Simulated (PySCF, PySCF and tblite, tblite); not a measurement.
**C₅H₁₃N: conformers and averaged spectra**

Which conformers does C₅H₁₃N (`CNC(C)(C)C`) populate, and what do their averaged NMR parameters look like?

Computed with tblite 0.8.0 (tight binding) and PySCF 2.14.0 (DFT, with response routines of our own); each step states its level. Atoms count from 0 throughout.

## (1) The starting structure

19 atoms, charge 0, multiplicity 1; geometry from: MMFF94s geometry.

Bonds of the start (Å): C0–H6 1.09, C0–H7 1.09, C0–H8 1.09, C0–N1 1.47, C2–C3 1.55, C2–C4 1.54, C2–C5 1.55, C3–H10 1.09, C3–H11 1.10, C3–H12 1.10, C4–H13 1.10, C4–H14 1.10, C4–H15 1.10, C5–H16 1.11, C5–H17 1.09, C5–H18 1.09, N1–C2 1.47, N1–H9 1.01.

## (2) GFN2-xTB relaxation, conformer 1

What the job is given:

```
{"job": {"xc": "GFN2-xTB", "basis": "xTB", "kind": "relax"}, "charge": 0, "multiplicity": 1}
C      2.106000    -0.371600    -0.128600
N      1.063500     0.659600    -0.032100
C     -0.311200     0.163700     0.070800
C     -0.754700    -0.550200    -1.226200
C     -0.532300    -0.751700     1.290600
C     -1.208700     1.416900     0.241800
H      2.126300    -1.012800     0.749500
H      1.990300    -0.976400    -1.022300
H      3.081100     0.115300    -0.188400
H      1.148200     1.288500    -0.812400
H     -0.588100     0.063300    -2.105500
H     -0.216200    -1.502200    -1.357500
H     -1.827400    -0.800600    -1.177100
H      0.001400    -1.704000     1.171900
H     -0.186800    -0.264400     2.209000
H     -1.596300    -0.984900     1.427800
H     -0.934100     1.975000     1.155200
H     -1.108000     2.097100    -0.606400
H     -2.263000     1.148500     0.332600
```

Launch:

```console
$ OMP_NUM_THREADS=1 python ens_run.py task.json out
```

One launch serves the whole session.

Output:

```text
step      E/eV     max force
  0    -551.05352    1.359
  1    -551.09616    0.517
  2    -551.10757    0.350
  3    -551.12117    0.193
  4    -551.12567    0.154
  5    -551.13013    0.151
  6    -551.13240    0.139
  7    -551.13409    0.098
  8    -551.13493    0.066
  9    -551.13547    0.056
 10    -551.13586    0.044
 11    -551.13626    0.048
 12    -551.13668    0.053
 13    -551.13708    0.049
 14    -551.13747    0.053
 15    -551.13783    0.040
 16    -551.13783    0.039
 17    -551.13798    0.030
 18    -551.13820    0.023
 19    -551.13825    0.021
 20    -551.13835    0.019
 21    -551.13839    0.017
 22    -551.13846    0.018
 23    -551.13852    0.020
 24    -551.13861    0.025
 25    -551.13871    0.027
 26    -551.13883    0.029
 27    -551.13896    0.030
 28    -551.13907    0.024
 29    -551.13916    0.023
 30    -551.13923    0.023
 31    -551.13931    0.027
 32    -551.13938    0.023
 33    -551.13942    0.012
 34    -551.13944    0.009
 35    -551.13946    0.009
 36    -551.13948    0.014
 37    -551.13951    0.017
 38    -551.13954    0.014
 39    -551.13958    0.016
 40    -551.13963    0.020
 41    -551.13968    0.019
 42    -551.13971    0.014
 43    -551.13974    0.011
 44    -551.13975    0.010
 45    -551.13977    0.014
 46    -551.13979    0.013
 47    -551.13980    0.007
 48    -551.13981    0.006
 49    -551.13981    0.006
 50    -551.13982    0.006
 51    -551.13982    0.006
 52    -551.13983    0.006
 53    -551.13983    0.007
 54    -551.13984    0.008
 55    -551.13985    0.006
 56    -551.13985    0.005
 57    -551.13986    0.006
 58    -551.13986    0.007
 59    -551.13986    0.006
 60    -551.13987    0.005
 61    -551.13987    0.003
```

Relaxing gained 0.086 eV and moved the atoms by 0.05 Å on average (rms).

## (3) DFT optimisation, start 1: PBE0-D3(BJ)/def2-SVP

What the job is given:

```
{"job": {"kind": "geom", "xc": "PBE0", "basis": "def2-SVP", "d3": "d3bj", "grid": 1, "maxiter": 40}, "charge": 0, "multiplicity": 1}
C      2.093471    -0.359978    -0.125431
N      1.048143     0.632169     0.012836
C     -0.335831     0.163570     0.057034
C     -0.770820    -0.574017    -1.221480
C     -0.525585    -0.749342     1.271440
C     -1.201743     1.416244     0.233337
H      2.087563    -1.015805     0.743336
H      2.019661    -0.978820    -1.031742
H      3.050222     0.160845    -0.148090
H      1.135365     1.315428    -0.733298
H     -0.601156     0.050433    -2.097531
H     -0.216042    -1.501345    -1.344269
H     -1.829245    -0.816128    -1.171962
H     -0.044531    -1.711932     1.119564
H     -0.099248    -0.278101     2.152863
H     -1.584575    -0.923754     1.442863
H     -0.875694     1.965261     1.112344
H     -1.112477     2.068991    -0.632708
H     -2.247280     1.145532     0.353431
```

Output:

```text
step      E/eV     max force
  0     -6874.32634   0.7454
  1     -6874.37240   0.2454
  2     -6874.37240   0.1115
  3     -6874.37597   0.0422
  4     -6874.37652   0.0473
  5     -6874.37665   0.0121
```

Run time: 75 s. Hardware: 1 thread of Arm Neoverse V1, shared host; peak memory 0.6 GiB.

The energy fell by 0.050 eV, and the atoms moved 0.05 Å (root mean square).

## (4) Shieldings, conformer 1: PBE0/pcSseg-1 in chloroform

What the job is given:

```
{"job": {"xc": "PBE0", "basis": "pcSseg-1", "solvent": "chloroform", "kind": "nmr", "pop": true}, "charge": 0, "multiplicity": 1}
C      2.087728    -0.365238    -0.145347
N      1.050843     0.622744     0.020429
C     -0.339530     0.168024     0.064564
C     -0.770153    -0.572693    -1.210625
C     -0.535471    -0.740536     1.278889
C     -1.194563     1.422763     0.233806
H      2.135399    -1.029415     0.731993
H      1.998415    -1.013701    -1.043308
H      3.062197     0.143153    -0.205026
H      1.137576     1.338308    -0.697463
H     -0.637728     0.069106    -2.096924
H     -0.181658    -1.490040    -1.365147
H     -1.830392    -0.866013    -1.163003
H      0.013068    -1.689181     1.172899
H     -0.179218    -0.236804     2.190312
H     -1.600002    -0.989450     1.406237
H     -0.896126     1.966008     1.142218
H     -1.067047     2.101553    -0.625807
H     -2.263140     1.170665     0.303838
```

Output:

```text
coarse grid: 14552 points
cycle   1  E = -252.6762152962  dE =  3.378e-01  |g| = 4.515e-01  |ddm| = 3.521e+00
cycle   2  E = -252.6675813989  dE =  8.634e-03  |g| = 5.001e-01  |ddm| = 8.680e-01
cycle   3  E = -252.7299817474  dE = -6.240e-02  |g| = 4.257e-02  |ddm| = 4.723e-01
cycle   4  E = -252.7302406928  dE = -2.589e-04  |g| = 2.337e-02  |ddm| = 5.169e-02
cycle   5  E = -252.7303554354  dE = -1.147e-04  |g| = 3.521e-03  |ddm| = 2.124e-02
cycle   6  E = -252.7303578108  dE = -2.375e-06  |g| = 9.226e-04  |ddm| = 3.591e-03
final grid: 136872 points
cycle   7  E = -252.7666936518  dE = -6.443e-05  |g| = 9.729e-03  |ddm| = 4.596e-02
cycle   8  E = -252.7666853142  dE =  8.338e-06  |g| = 1.132e-02  |ddm| = 1.973e-02
cycle   9  E = -252.7667184326  dE = -3.312e-05  |g| = 6.749e-04  |ddm| = 1.063e-02
cycle  10  E = -252.7667185172  dE = -8.453e-08  |g| = 2.830e-04  |ddm| = 8.434e-04
cycle  11  E = -252.7667185346  dE = -1.743e-08  |g| = 4.164e-05  |ddm| = 2.220e-04
cycle  12  E = -252.7667185349  dE = -2.811e-10  |g| = 1.989e-05  |ddm| = 4.930e-05
converged SCF energy = -252.7667185349

GIAO shielding tensors (ppm)
atom      isotropic    diamagn.    paramagn.     s11        s22        s33       span
  0 C      154.731     244.348     -89.617    133.258    146.103    184.831     51.572
  1 N      203.422     321.496    -118.074    162.233    186.964    261.070     98.837
  2 C      135.471     241.411    -105.940    119.568    130.277    156.568     37.000
  3 C      159.191     249.027     -89.836    130.930    158.036    188.606     57.676
  4 C      156.979     248.304     -91.325    134.277    150.777    185.882     51.605
  5 C      150.057     247.548     -97.491    129.932    134.291    185.949     56.018
  6 H       28.971      29.957      -0.986     24.262     27.604     35.048     10.787
  7 H       28.786      29.901      -1.115     23.649     27.360     35.349     11.701
  8 H       28.803      28.181       0.622     24.137     26.368     35.904     11.768
  9 H       31.414      35.146      -3.732     22.268     31.797     40.177     17.908
 10 H       30.853      31.501      -0.648     27.474     27.911     37.174      9.700
 11 H       29.436      31.496      -2.060     25.228     28.506     34.573      9.345
 12 H       30.313      31.166      -0.853     26.573     28.155     36.210      9.637
 13 H       29.801      31.447      -1.646     25.839     28.598     34.966      9.127
 14 H       30.480      30.893      -0.413     27.162     27.471     36.805      9.643
 15 H       30.362      30.961      -0.599     26.811     28.148     36.126      9.315
 16 H       30.153      30.502      -0.349     26.827     27.770     35.862      9.036
 17 H       30.366      31.043      -0.677     27.029     28.035     36.035      9.006
 18 H       30.198      30.550      -0.352     26.582     27.686     36.326      9.744
```

Run time: 28 s. Hardware: 1 thread of Arm Neoverse V1, shared host; peak memory 1 GiB.

Key values: HOMO -6.21 eV, LUMO 1.42 eV; dipole 1.12 D.

## (5) Single-point energy, conformer 1: CAM-B3LYP/def2-TZVP in chloroform

The job, as its differences from that of step 4:

```diff
@@ -1,2 +1,2 @@
-{"job": {"xc": "PBE0", "basis": "pcSseg-1", "solvent": "chloroform", "kind": "nmr", "pop": true}, "charge": 0, "multiplicity": 1}
+{"job": {"xc": "CAM-B3LYP", "basis": "def2-TZVP", "solvent": "chloroform", "kind": "sp"}, "charge": 0, "multiplicity": 1}
 C      2.087728    -0.365238    -0.145347
```

Output:

```text
coarse grid: 14552 points
cycle   1  E = -253.0241628754  dE =  4.878e-01  |g| = 4.006e-01  |ddm| = 2.909e+00
cycle   2  E = -253.0372797543  dE = -1.312e-02  |g| = 3.521e-01  |ddm| = 6.448e-01
cycle   3  E = -253.0641294932  dE = -2.685e-02  |g| = 4.454e-02  |ddm| = 3.160e-01
cycle   4  E = -253.0644200635  dE = -2.906e-04  |g| = 2.560e-02  |ddm| = 5.589e-02
cycle   5  E = -253.0645530219  dE = -1.330e-04  |g| = 3.409e-03  |ddm| = 1.961e-02
cycle   6  E = -253.0645558354  dE = -2.814e-06  |g| = 6.282e-04  |ddm| = 5.040e-03
final grid: 136872 points
cycle   7  E = -253.0569289011  dE = -7.228e-05  |g| = 5.207e-03  |ddm| = 7.695e-02
cycle   8  E = -253.0569304220  dE = -1.521e-06  |g| = 4.631e-03  |ddm| = 1.174e-02
cycle   9  E = -253.0569355578  dE = -5.136e-06  |g| = 3.759e-04  |ddm| = 3.950e-03
cycle  10  E = -253.0569355816  dE = -2.379e-08  |g| = 2.571e-04  |ddm| = 9.288e-04
cycle  11  E = -253.0569355954  dE = -1.375e-08  |g| = 3.385e-05  |ddm| = 2.186e-04
cycle  12  E = -253.0569355956  dE = -2.627e-10  |g| = 1.269e-05  |ddm| = 6.834e-05
converged SCF energy = -253.0569355956
```

Wall time 31 s (1 thread of Arm Neoverse V1, shared host); peak memory 1.1 GiB.

In short: HOMO -7.67 eV, LUMO 1.90 eV; dipole 1.13 D.

## (6) Couplings, conformer 1: B3LYP/pcSseg-1+pcJ-1

The job, as its differences from that of step 5:

```diff
@@ -1,2 +1,2 @@
-{"job": {"xc": "CAM-B3LYP", "basis": "def2-TZVP", "solvent": "chloroform", "kind": "sp"}, "charge": 0, "multiplicity": 1}
+{"job": {"xc": "B3LYP", "basis": {"default": "pcSseg-1", "H": "pcJ-1"}, "nuclei": ["H", "F", "P", "Si", "B"], "kind": "j"}, "charge": 0, "multiplicity": 1}
 C      2.087728    -0.365238    -0.145347
```

Output:

```text
coarse grid: 14552 points
cycle   1  E = -252.9777731971  dE =  2.831e-01  |g| = 5.401e-01  |ddm| = 3.082e+00
cycle   2  E = -252.9370478040  dE =  4.073e-02  |g| = 6.774e-01  |ddm| = 1.162e+00
cycle   3  E = -253.0535358625  dE = -1.165e-01  |g| = 6.616e-02  |ddm| = 7.136e-01
cycle   4  E = -253.0542583556  dE = -7.225e-04  |g| = 3.133e-02  |ddm| = 8.238e-02
cycle   5  E = -253.0544642531  dE = -2.059e-04  |g| = 4.903e-03  |ddm| = 2.875e-02
cycle   6  E = -253.0544685104  dE = -4.257e-06  |g| = 1.849e-03  |ddm| = 5.811e-03
final grid: 136872 points
cycle   7  E = -253.1037654641  dE = -6.711e-05  |g| = 8.275e-03  |ddm| = 4.130e-02
cycle   8  E = -253.1037537381  dE =  1.173e-05  |g| = 1.063e-02  |ddm| = 1.643e-02
cycle   9  E = -253.1037829639  dE = -2.923e-05  |g| = 6.104e-04  |ddm| = 9.811e-03
cycle  10  E = -253.1037830318  dE = -6.797e-08  |g| = 2.781e-04  |ddm| = 8.389e-04
cycle  11  E = -253.1037830491  dE = -1.730e-08  |g| = 3.772e-05  |ddm| = 1.988e-04
cycle  12  E = -253.1037830494  dE = -2.798e-10  |g| = 1.004e-05  |ddm| = 3.958e-05
converged SCF energy = -253.1037830494

Indirect spin-spin couplings (Hz)
  i      j    bonds     total        FC       PSO       DSO        SD
  6 H    7 H    2    -10.255   -10.123     1.963    -2.095         -
  6 H    8 H    2    -16.531   -16.360     2.066    -2.237         -
  6 H    9 H    3     16.668    17.126     2.997    -3.455         -
  6 H   10 H    5     -0.206     0.007     1.034    -1.247         -
  6 H   12 H    5     -0.255    -0.068     0.916    -1.102         -
  6 H   15 H    5     -0.297    -0.172     0.839    -0.965         -
  6 H   17 H    5     -0.180     0.023     1.122    -1.325         -
  6 H   18 H    5     -0.374    -0.190     1.010    -1.194         -
  7 H    8 H    2    -12.352   -12.189     2.114    -2.277         -
  7 H    9 H    3      0.572     0.795     0.770    -0.993         -
  7 H   11 H    5     -0.192    -0.598    -2.298     2.703         -
  7 H   12 H    5     -0.349    -0.225     0.776    -0.901         -
  7 H   14 H    5     -0.174     0.027     0.962    -1.162         -
  7 H   15 H    5     -0.282    -0.098     0.919    -1.103         -
  7 H   16 H    5     -0.187     0.015     1.115    -1.317         -
  7 H   17 H    5     -0.171    -0.024     0.627    -0.774         -
  7 H   18 H    5     -0.378    -0.193     1.002    -1.188         -
  8 H    9 H    3      4.659     4.730     0.148    -0.219         -
  8 H   11 H    5     -0.276    -0.124     0.789    -0.940         -
  8 H   12 H    5     -0.352    -0.117     1.300    -1.536         -
  8 H   15 H    5     -0.348    -0.113     1.328    -1.564         -
  9 H   11 H    4     -0.384    -0.150     0.668    -0.902         -
  9 H   12 H    4     -0.832    -0.593     1.360    -1.599         -
  9 H   13 H    4     -0.893    -0.578     1.851    -2.166         -
  9 H   14 H    4     -0.306    -0.037     1.578    -1.847         -
  9 H   15 H    4      2.211     2.514     1.837    -2.140         -
  9 H   16 H    4     -0.217    -0.159     0.048    -0.106         -
  9 H   18 H    4     -0.350    -0.116     1.367    -1.600         -
 10 H   11 H    2    -13.082   -13.039     2.080    -2.123         -
 10 H   12 H    2    -14.046   -13.988     2.133    -2.191         -
 10 H   14 H    4      4.325     4.582     1.605    -1.862         -
 10 H   18 H    4     -0.322    -0.204     0.347    -0.464         -
 11 H   12 H    2    -14.299   -14.261     2.093    -2.132         -
 11 H   14 H    4     -0.202     0.022     1.266    -1.489         -
 11 H   15 H    4     -0.323    -0.200     0.397    -0.520         -
 11 H   16 H    4      4.330     4.590     1.604    -1.864         -
 11 H   17 H    4     -0.165     0.071     1.272    -1.507         -
 12 H   13 H    4     -0.308    -0.206     0.260    -0.362         -
 12 H   14 H    4      0.182     0.408     1.319    -1.545         -
 12 H   15 H    4      0.404     0.241    -1.136     1.300         -
 12 H   16 H    4      0.174     0.409     1.298    -1.534         -
 12 H   17 H    4     -0.354    -0.227     0.357    -0.484         -
 12 H   18 H    4      0.374     0.204    -1.199     1.369         -
 13 H   14 H    2    -13.157   -13.100     2.081    -2.138         -
 13 H   15 H    2    -14.391   -14.356     2.079    -2.114         -
 13 H   17 H    4      4.377     4.645     1.599    -1.866         -
 14 H   15 H    2    -13.548   -13.460     2.177    -2.265         -
 14 H   17 H    4     -0.255    -0.021     1.293    -1.527         -
 14 H   18 H    4     -0.371    -0.235     0.440    -0.576         -
 15 H   16 H    4     -0.360    -0.247     0.280    -0.393         -
 15 H   17 H    4      0.277     0.513     1.290    -1.527         -
 15 H   18 H    4      0.157    -0.031    -1.255     1.443         -
 16 H   17 H    2    -13.448   -13.381     2.132    -2.199         -
 16 H   18 H    2    -13.059   -12.959     2.230    -2.329         -
 17 H   18 H    2    -13.948   -13.895     2.140    -2.194         -
```

It took 72 s on 1 thread of Arm Neoverse V1, shared host; peak memory 1 GiB.

In short: HOMO -5.94 eV, LUMO 0.94 eV; dipole 0.84 D.

## (7) The ensemble: properties at PBE0/pcSseg-1 in chloroform

What the job is given:

```
{"job": {"study": "conf", "smiles": "CNC(C)(C)C", "search": {"seed": 6032, "n_embed": 90, "ff_keep": 14, "window": 3.0, "nmax": 8, "temps": [180, 230, 298.15, 330, 400], "t_ref": 298.15, "order": 0.002, "geom": true}, "level": {"nmr": {"xc": "PBE0", "basis": "pcSseg-1", "solvent": "chloroform"}, "sp": {"xc": "CAM-B3LYP", "basis": "def2-TZVP", "solvent": "chloroform"}, "j": {"xc": "B3LYP", "basis": {"default": "pcSseg-1", "H": "pcJ-1"}, "nuclei": ["H", "F", "P", "Si", "B"], "top": 4}}, "kind": "conf"}, "charge": 0, "multiplicity": 1}
C      2.087728    -0.365238    -0.145347
N      1.050843     0.622744     0.020429
C     -0.339530     0.168024     0.064564
C     -0.770153    -0.572693    -1.210625
C     -0.535471    -0.740536     1.278889
C     -1.194563     1.422763     0.233806
H      2.135399    -1.029415     0.731993
H      1.998415    -1.013701    -1.043308
H      3.062197     0.143153    -0.205026
H      1.137576     1.338308    -0.697463
H     -0.637728     0.069106    -2.096924
H     -0.181658    -1.490040    -1.365147
H     -1.830392    -0.866013    -1.163003
H      0.013068    -1.689181     1.172899
H     -0.179218    -0.236804     2.190312
H     -1.600002    -0.989450     1.406237
H     -0.896126     1.966008     1.142218
H     -1.067047     2.101553    -0.625807
H     -2.263140     1.170665     0.303838
```

Output:

```text
conformer  sym    E(xTB)   E(DFT)   G(298.15 K)  weight  dipole/D
    1     C1      0.000    0.000    0.000   1.0000    1.129

mean shielding (ppm) by class
class atoms           180 K      230 K   298.15 K      330 K      400 K
  0 C  0            154.731    154.731    154.731    154.731    154.731
  1 N  1            203.422    203.422    203.422    203.422    203.422
  2 C  2            135.471    135.471    135.471    135.471    135.471
  3 C  3,4,5        155.409    155.409    155.409    155.409    155.409
  4 H  6,7,8         28.854     28.854     28.854     28.854     28.854
  5 H  9             31.414     31.414     31.414     31.414     31.414
  6 H  10,11,12      30.218     30.218     30.218     30.218     30.218
```


The search (ETKDG and KDG, MMFF94s, GFN2-xTB) embedded 90 structures, kept 1 distinct ones after the force field and 1 after xTB; 1 was carried on (window 3.0 kcal/mol at the search's own energies). Energies: CAM-B3LYP/def2-TZVP in chloroform with D3(BJ).

Conformer by conformer (298 K):

| no. | group | mirror pair | ΔE xTB | ΔE DFT | ΔG | weight (%) | μ (D) | C0–N1–C2–C3 (°) | A, B, C (GHz) |
| --- | --- | --- | --- | --- | --- | --- | --- | --- | --- |
| 1 | C1 | yes | 0.00 | 0.00 | 0.00 | 100.0 | 1.13 | -60 | 4.37, 2.64, 2.63 |

Energies in kcal/mol. ΔG holds xTB vibrations and rotation, symmetry numbers and mirror pairs.

Shifts against references run at the same level (¹⁵N NH3 267.8, ¹H TMS 31.25, ¹³C TMS 185.2 ppm of shielding), by class of atoms, at 298 K:

| atoms | environment | average | measured |
| --- | --- | --- | --- |
| C2 | fully substituted sp3 carbon bonded to N | 49.7 | 50.4 |
| C0 | methyl carbon bonded to N | 30.4 | – |
| C3, C4, C5 | methyl carbon | 29.8 | 28.2 |
| H6, H7, H8 | hydrogen on a methyl carbon bonded to N | 2.39 | – |
| H10, H11, H12 and 6 more | hydrogen on a methyl carbon | 1.03 | – |
| H9 | hydrogen on an amine nitrogen | -0.17 | – |
| N1 | amine nitrogen | 64.4 | – |

Measured: solution, not stated per compound (mostly CDCl3 or CCl4); Pretsch, Buehlmann, Badertscher, Structure Determination of Organic Compounds, 4th ed. (2009).

Couplings (Hz, B3LYP/pcSseg-1+pcJ-1; one pair named for each class, the eight largest averages at most for each number of bonds), from conformers that hold 100 % of the weight:

| pair | bonds | average |
| --- | --- | --- |
| H10–H11 | 2 | -13.7 |
| H6–H7 | 2 | -13.1 |
| H6–H9 | 3 | 7.3 |

Effective distances for nuclear Overhauser effects, ⟨r⁻⁶⟩^(−1/6) as a mean over all pairs of two classes, so longer than the nearest pair where a class holds remote atoms (Å): H6···H9 2.52; H9···H10 2.92; H6···H10 3.23.

## (8) Summary of results

```
                                         quantity                                                 value
                                       conformers  1; the first in weight is no. 1 (C1), 100 % at 298 K
                          root-mean-square dipole                                                1.13 D
averaged ¹³C shifts (PBE0/pcSseg-1 in chloroform)                                  49.7, 30.4, 29.8 ppm
 averaged ¹H shifts (PBE0/pcSseg-1 in chloroform)                                 2.39, 1.03, -0.17 ppm
```

The search found one conformer in the window, so the averages are its own values. Against 2 measured ¹³C shifts the average misses by 1.1 ppm. Vibration is missing from the shifts, so part of that gap is not the functional's. Protons on O, N, S or Se exchange and bind to solvent, so their values hold for the lone molecule only.
